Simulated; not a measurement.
# AlNH3+ (triplet): trial inputs and their diagnosis

2 inputs are run for AlNH3+ (triplet) as typed; the log has to tell whether the result can be used and what must change.

Computed with an electronic-structure code, Gaussian basis. Level: the settings change from run to run.

24 further runs of the same task are left out: 3 for a known fault of the program, 11 that didn't finish, 10 set aside as unsound or not needed.

**1. The system**

The geometry is a PBE0/def2-TZVP stationary point (not a proven minimum) of the parent state, kept for this charge and spin.

5 atoms, charge 1, spin multiplicity 3.

Atoms are counted from 1 here; the program's logs count them from 0.

Bond lengths: Al1–N2 1.774 Å, Al1–H3 1.604 Å, N2–H4 1.009 Å, N2–H5 1.007 Å. Angles: N2–Al1–H3 115.8°, Al1–N2–H4 124.4°, Al1–N2–H5 125.4°, H4–N2–H5 110.2°.

**2. Attempt 1**

Contents of in.yaml:

```yaml
crystal:
  periodic: [false, false, false]
  atoms:
    - {symbol: Al, position_ang: [0.000000, -0.104009, 0.648758]}
    - {symbol: N, position_ang: [0.000000, 0.087527, -1.114734]}
    - {symbol: H, position_ang: [0.000000, 1.256470, 1.498750]}
    - {symbol: H, position_ang: [0.000000, 0.977077, -1.591329]}
    - {symbol: H, position_ang: [0.000000, -0.665655, -1.783277]}
basis:
  gaussian: {orbitals: def2-SVP}
total_charge: 1
magnetization: {spin_polarized: false, initial_magnetization: 2}
correlation: {method: fic_mrcisd_q, electrons: valence}
```

Started as:

```console
$ dft run in.yaml --threads 1 --pin off --events-out ev --progress --plain --max-ram 2393MiB
```

Log:

```text
Error: this correlation method needs an active space: name one as the reference
```

Run time: 0.08 s. Hardware: 1 thread of Intel Xeon at 2.50GHz, shared host.

What is wrong: The run was refused. This method needs an active space and has none. Fix: add an active_space block.

**3. Attempt 2**

Contents of in.yaml:

```yaml
crystal:
  periodic: [false, false, false]
  atoms:
    - {symbol: Al, position_ang: [0.000000, -0.104009, 0.648758]}
    - {symbol: N, position_ang: [0.000000, 0.087527, -1.114734]}
    - {symbol: H, position_ang: [0.000000, 1.256470, 1.498750]}
    - {symbol: H, position_ang: [0.000000, 0.977077, -1.591329]}
    - {symbol: H, position_ang: [0.000000, -0.665655, -1.783277]}
basis:
  gaussian: {orbitals: STO-3G}
total_charge: 1
magnetization: {spin_polarized: false, initial_magnetization: 2}
correlation: {method: fic_mrcisd_q, electrons: valence, active_space: {window: {electrons: 40, orbitals: 30}}}
```

Launched as before.

Log:

```text
Functional definition: HF
  name "HF"
  cite "Fock, Z. Phys. 61, 126 (1930) doi:10.1007/BF01340294"
  parent pbe
  exchange = exact_x
  correlation = 0
197 factors; integrals over basis functions are off by at most 9.9e-5 eV
mean field evaluation 1: about -8000.0530 eV, gradient 3.1e1 eV
mean field evaluation 2: about -8000.0847 eV, gradient 3.1e1 eV
mean field evaluation 4: about -8006.0692 eV, gradient 1.7e1 eV
mean field evaluation 8: about -8007.4842 eV, gradient 5.9e-2 eV
mean field evaluation 16: about -8003.8925 eV, gradient 8.4e0 eV
mean field evaluation 32: about -8007.4604 eV, gradient 2.9e-1 eV
mean field -8007.48079417 eV, -294.2694915202 hartree, gradient 2.6e-6 eV, S^2 2.000000; 1 other end points of the search recorded, 0 dependent functions left out
reference -8007.48079417 eV, -294.2694915202 hartree; 12, 10 occupied and 5, 7 virtual orbitals, 197 factors
Error: 40 electrons in 30 orbitals form no window around the highest filled level of the reference
```

It took 1 s on 1 thread of Intel Xeon at 2.50GHz, shared host.

**Diagnosis.** The run stopped with an error. The active window can't be built from these electrons and orbitals. To mend it, choose counts that fit the spin, the electrons and the basis.

**4. How the runs ended**

| attempt | level | ended | cause | time |
| --- | --- | --- | --- | --- |
| 1 | 'fic_mrcisd_q'/def2-SVP | refused | this method needs an active space and has none | 0.08 s |
| 2 | MRCISD+Q(40,30)/STO-3G | stopped by an error | the active window can't be built from these electrons and orbitals | 1 s |

1 refused, 1 stopped by an error.
